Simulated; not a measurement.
# ReB$_{2}$: computed property card

ReB₂:
```
ReB2
1.0
    2.88983     0.00000     0.00000
   -1.44491     2.50266     0.00000
    0.00000     0.00000     7.45565
Re B
2 4
Direct
  0.66667   0.33333   0.75000
  0.33333   0.66667   0.25000
  0.66667   0.33333   0.45187
  0.33333   0.66667   0.54813
  0.33333   0.66667   0.95187
  0.66667   0.33333   0.04813
```

Space group P6_3/mmc (No. 194); conventional cell a = 2.8898 Å, b = 2.8898 Å, c = 7.4557 Å, α = 90.00°, β = 90.00°, γ = 120.00°.

Method: the unnamed program at the PBEsol level (PAW). The cell and atoms are relaxed at this level. Other levels are named where they apply.

Cell and energy:

```yaml
volume_per_atom: 8.99 Å³
density: 12.80 g/cm³
Formation energy from the elements (no fitted shifts): -45 kJ/mol of atoms
```

Electronic structure:

```yaml
electronic_character: metallic (no gap)
Density of states at the Fermi level: 0.21 states/eV per atom (mean over ±0.08 eV)
Gap with spin–orbit coupling: none (metallic)
```

Mechanics:

```yaml
Bulk modulus (Birch–Murnaghan fit): 347 GPa
Pressure derivative B′: 4.1
Elastic constants (relaxed ions, GPa): C11 = 661, C12 = 169, C13 = 132, C33 = 1060, C44 = 280
mechanical_stability: stable (all eigenvalues of C positive)
hill_bulk_and_shear_moduli: 355 and 285 GPa
Young's modulus: 675 GPa
Poisson's ratio: 0.18
debye_temperature_from_the_elastic_constants: 745 K
```

Phonons:

```yaml
highest_zone_centre_frequency: 795 cm⁻¹
zone_centre_stability: no imaginary mode at Γ
```

Measured values beside these (the calculation is for a static lattice, so differences also hold thermal and zero-point effects unless the basis says static lattice):

| quantity | measured | PBEsol | basis and source |
|---|---|---|---|
| ΔH_f (eV/atom) | -0.22 | -0.46 | room temperature; 298 K; as given in Amanda Wang, Ryan Kingsbury, Matthew McDermott et al., Scientific Reports (2021), doi:10.1038/s41598-021-94550-5 |

The workflow started from a Materials Project entry (that database holds measured and hypothetical structures alike); the Crystallography Open Database files this formula in space group No. 194, but the cells were not matched. Whether it is the stable phase at ambient conditions was not checked. The PBEsol relaxation kept the symmetry of its start. No spin polarisation was allowed. As this level gives no gap, shear constants depend on the k-mesh and smearing (Fermi–Dirac, 0.1 eV here). As this level gives no gap, phonon frequencies hold no LO–TO term and depend on the k-mesh and smearing (Fermi–Dirac, 0.1 eV here). The references are the lowest solids computed at this level, not always the standard phases. Scalar-relativistic: spin–orbit coupling is off unless named, which matters more the heavier the elements.

Potentials: the later of the program's two PAW sets.
